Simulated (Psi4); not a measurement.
# LiCl (SMILES [Li][Cl]), step by step

Wanted: a structure relaxation (r2SCAN-3c/def2-mTZVPP), then vibrational wavenumbers, then the energy (MP2/def2-TZVPP) of LiCl. 

The results are computed with Psi4 1.11.

**Measured values to compare with.**

Huber and Herzberg, Constants of Diatomic Molecules quotes, for the gas: bond length 2.02067 Å.

How close the calculation comes is told below.

## (1) The structure to begin with

LiCl: 2 atoms, total charge 0, spin state singlet. As SMILES, `[Li][Cl]`. Geometry: relaxed at PBE0-D4/def2-TZVP. The run starts from this shape.

Bond lengths: Li1–Cl2 2.014 Å.

## (2) A structure relaxation at r2SCAN-3c/def2-mTZVPP (density fitting) (run 1)

Input file input.in:

```
memory 1600 MB

molecule geom {
  Li     0.857060    -0.306110     0.430800
  Cl    -0.857060     0.306110    -0.430800
}

set geom_maxiter 60

optimize("r2scan-3c")
print_variables()
```

The run is started by

```sh
$ psi4 input.in input.out -n 1
```

input.out:

```text
[...]
  Running in c2v symmetry.
[...]
  Nuclear repulsion =   13.401573267131242
[...]
  Multiplicity = 1
[...]
  Nalpha       = 10
  Nbeta        = 10
[...]
    Number of basis functions: 38
[...]
   @DF-RKS iter   1:  -467.69031863828314   -1.93318e-01   1.69989e-02 ADIIS/DIIS
[...]
   @DF-RKS iter   6:  -467.77032048411479   -3.18323e-12   7.72311e-09 DIIS
[...]
  @DF-RKS Final Energy:  -467.77032048411479
   => Energetics <=
    Nuclear Repulsion Energy =             13.2609706725100160
    One-Electron Energy =                -673.5175366307632885
    Two-Electron Energy =                 222.6461714944098560
    DFT Exchange-Correlation Energy =     -30.1602167102802454
    Empirical Dispersion Energy =           0.0002906900089103
    VV10 Nonlocal Energy =                  0.0000000000000000
    Total Energy =                       -467.7703204841147908
[...]
 Multipole Moments:
 ------------------------------------------------------------------------------------
     Multipole            Electronic (a.u.)      Nuclear  (a.u.)        Total (a.u.)
 ------------------------------------------------------------------------------------
 L = 1.  Multiply by 2.5417464519 to convert [e a0] to [Debye]
 Dipole X            :          0.0000000            0.0000000            0.0000000
 Dipole Y            :          0.0000000            0.0000000            0.0000000
 Dipole Z            :          4.1070919           -1.3159002            2.7911917
 Magnitude           :                                                    2.7911917
[...]
  -Total Gradient:
     Atom            X                  Y                   Z
    ------   -----------------  -----------------  -----------------
       1        0.000000000000    -0.000000000000     0.000089061057
       2        0.000000000000     0.000000000000     0.000192089792
[...]
```

On the terminal:

```text
Optimizer: Optimization complete!
```

Run time: 7.8 s. Hardware: 1 thread of Intel Xeon 6975P-C (Granite Rapids), shared host; peak memory 0.35 GiB.

Steps, from the record of the run:

```
step  energy from the first frame kept (eV)  largest force (eV/Å)
   0                                 0.0000                0.1978
   1                                -0.0016                0.0757
   2                                -0.0018                0.0099
```

After the run. Bond lengths: Li1–Cl2 2.035 Å.

## (3) Vibrational wavenumbers at r2SCAN-3c/def2-mTZVPP (density fitting) (run 2)

Input file input.in:

```
memory 1.6 GB

molecule system {
  Li     1.64821346    -0.58867992     0.82847294
  Cl    -1.62534777     0.58051442    -0.81697963
  units bohr
  symmetry c1
}

set {
  t                          298.15
  rotational_symmetry_number 1
}

E, wfn = frequency("r2scan-3c", return_wfn=True)
```

The run is started by

```sh
$ psi4 -n 1 input.in input.out
```

input.out:

```text
[...]
  Running in c1 symmetry.
[...]
  Nuclear repulsion =   13.260971203212165
[...]
  Multiplicity = 1
[...]
  Nalpha       = 10
  Nbeta        = 10
[...]
    Number of basis functions: 38
[...]
   @DF-RKS iter   1:  -467.69023950728376   -1.96525e-01   1.03057e-02 ADIIS/DIIS
[...]
   @DF-RKS iter   9:  -467.77031996205011   -3.41061e-13   7.61955e-10 DIIS
[...]
  @DF-RKS Final Energy:  -467.77031996205011
   => Energetics <=
    Nuclear Repulsion Energy =             13.2538430384490873
    One-Electron Energy =                -673.5040074948396978
    Two-Electron Energy =                 222.6396334525217071
    DFT Exchange-Correlation Energy =     -30.1600784732571725
    Empirical Dispersion Energy =           0.0002895150759736
    VV10 Nonlocal Energy =                  0.0000000000000000
    Total Energy =                       -467.7703199620501096
[...]
  -Total Gradient:
     Atom            X                  Y                   Z
    ------   -----------------  -----------------  -----------------
       1       -0.000000000000    -0.000000000000     0.000274902294
       2        0.000000000000     0.000000000000     0.000011739912
[...]
  ==> Harmonic Vibrational Analysis <==
[...]
  Freq [cm^-1]                 636.5087
[...]
  IR activ [km/mol]            130.0224
[...]
  Total E_0, Enthalpy at 0 [K]                                                         -467.76887041 [Eh]
[...]
  Total H, Enthalpy at  298.15 [K]                                                     -467.76542482 [Eh]
[...]
  Total G, Gibbs energy at  298.15 [K]                                                 -467.78957451 [Eh]
[...]
```

Run time: 14 s. Hardware: 1 thread of Intel Xeon 6975P-C (Granite Rapids), shared host; peak memory 0.35 GiB.

## (4) A single-point energy at MP2/def2-TZVPP (density fitting, density fitting for correlation) (run 3)

Input file clli.xyz:

```xyz
2
ClLi
Li     0.872197    -0.311516     0.438409
Cl    -0.860097     0.307195    -0.432327
```

Input file run.py:

```python
import psi4

psi4.set_memory(1600000000)
psi4.set_num_threads(1)
psi4.core.set_output_file('psi4.out', False)

with open('clli.xyz') as f:
    atoms = ''.join(f.readlines()[2:])
geom = psi4.geometry('0 1\n' + atoms + 'symmetry c1')

psi4.set_options({
    'num_frozen_docc': 5,
})

e_tot, wfn = psi4.energy('mp2/def2-TZVPP', molecule=geom, return_wfn=True)
print('E =', round(e_tot, 9))
```

The run is started by

```sh
$ python run.py
```

psi4.out:

```text
[...]
  Running in c1 symmetry.
[...]
  Nuclear repulsion =   13.260971209538871
[...]
  Multiplicity = 1
[...]
  Nalpha       = 10
  Nbeta        = 10
[...]
    Number of basis functions: 61
[...]
   @DF-RHF iter   1:  -466.99953362743338   -4.34047e-01   4.75624e-03 ADIIS/DIIS
[...]
   @DF-RHF iter  10:  -467.04136000860103   -1.02318e-12   2.66854e-09 DIIS
[...]
    Orbital Energies [Eh]
    ---------------------
    Doubly Occupied:
       1A   -104.724012     2A    -10.452828     3A     -7.919272
       4A     -7.919030     5A     -7.919030     6A     -2.483176
       7A     -0.970168     8A     -0.405272     9A     -0.377299
      10A     -0.377299
[...]
  @DF-RHF Final Energy:  -467.04136000860103
   => Energetics <=
    Nuclear Repulsion Energy =             13.2609712095388712
    One-Electron Energy =                -673.5098882106429983
    Two-Electron Energy =                 193.2075569925031289
    Total Energy =                       -467.0413600086010320
[...]
 Multipole Moments:
 ------------------------------------------------------------------------------------
     Multipole            Electronic (a.u.)      Nuclear  (a.u.)        Total (a.u.)
 ------------------------------------------------------------------------------------
 L = 1.  Multiply by 2.5417464519 to convert [e a0] to [Debye]
 Dipole X            :          0.0000000            0.0000000            0.0000000
 Dipole Y            :         -0.0000000            0.0000000           -0.0000000
 Dipole Z            :          4.2061079           -1.3159001            2.8902078
 Magnitude           :                                                    2.8902078
[...]
```

Standard output:

```text
E = -467.27344789
```

It took 1.4 s on 1 thread of Intel Xeon 6975P-C (Granite Rapids), shared host; peak memory 0.22 GiB.

## (5) What came out

| quantity | value |
| --- | --- |
| run 1, r2SCAN-3c/def2-mTZVPP: total energy at the end | -467.77032 Eh |
| run 1, r2SCAN-3c/def2-mTZVPP: dipole moment | 7.09 D |
| run 1, r2SCAN-3c/def2-mTZVPP: HOMO energy | -5.98 eV |
| run 1, r2SCAN-3c/def2-mTZVPP: LUMO energy | -1.06 eV |
| run 1, r2SCAN-3c/def2-mTZVPP: HOMO–LUMO gap | 4.92 eV |
| run 1, r2SCAN-3c/def2-mTZVPP: bond length | 2.035 Å |
| run 2, r2SCAN-3c/def2-mTZVPP: harmonic wavenumber | 637 cm⁻¹ |
| run 2, r2SCAN-3c/def2-mTZVPP: zero-point energy | 3.8 kJ/mol |
| run 2, r2SCAN-3c/def2-mTZVPP: ideal-gas entropy at 298.15 K (symmetry number 1 as used) | 50.8 cal/(mol K) |
| run 3, MP2/def2-TZVPP: total energy | -467.27345 Eh |
| run 3, MP2/def2-TZVPP: HOMO energy (Hartree–Fock orbitals) | -10.27 eV |
| run 3, MP2/def2-TZVPP: LUMO energy (Hartree–Fock orbitals) | -0.16 eV |
| run 3, MP2/def2-TZVPP: HOMO–LUMO gap (Hartree–Fock orbitals) | 10.11 eV |
| run 3, MP2/def2-TZVPP: correlation energy (5 core orbitals frozen) | -232.1 mEh |

In words: The optimisation (run 1, r2SCAN-3c/def2-mTZVPP) took 3 steps and changed the energy by -0.002 eV. At r2SCAN-3c/def2-mTZVPP: The measured bond length is 2.021 Å (Huber and Herzberg, Constants of Diatomic Molecules); the computed value is 0.014 Å (0.7 %) too high. The one mode (run 2, r2SCAN-3c/def2-mTZVPP) is real, so the shape is a minimum at this level.
